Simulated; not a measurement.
fcc Ir was calculated with PBEsol+SOC (plane waves, PAW).

Run with plane-wave cutoff 520 eV, 24×24×24 k mesh, Fermi–Dirac smearing 0.05 eV, PAW data made under PBE.

A third-order Birch–Murnaghan fit to the energies gives V0 = 14.072 Å³/atom, B0 = 380 GPa, B′ = 5.1.

| V (Å³/atom) | P (GPa) |
|---|---|
| 13.228 | (withheld) |
| 13.510 | 17.17 |
| 13.791 | 8.06 |
| 14.073 | -0.02 |
| 14.354 | -7.17 |
| 14.636 | (withheld) |
| 14.917 | (withheld) |

**Question.** Estimate the withheld pressures from this fit; the answers are the runs' own values.

**Answer.** 
- 13.228, P (GPa): 27.46
- 14.636, P (GPa): -13.49
- 14.917, P (GPa): -19.08

The formula P = (3/2) B0 (x^(7/3) − x^(5/3)) [1 + (3/4)(B′ − 4)(x^(2/3) − 1)] with x = V0/V meets the computed pressures within 0.07 GPa when these rounded values are put in.

Measured, for comparison: bulk modulus 365 GPa (corrected for temperature and zero-point phonon effects; as tabulated in Levämäki et al. (2014), arXiv:1402.3671); equilibrium volume per atom 14.06 Å³/atom (static lattice: zero-point anharmonic expansion removed; as tabulated in Mejia-Rodriguez and Trickey (2018), arXiv:1807.09216). Computed less measured: bulk modulus +4.1 %, equilibrium volume per atom +0.1 %.

Computed values are for the static lattice.

The result took very roughly 4 core-minutes.
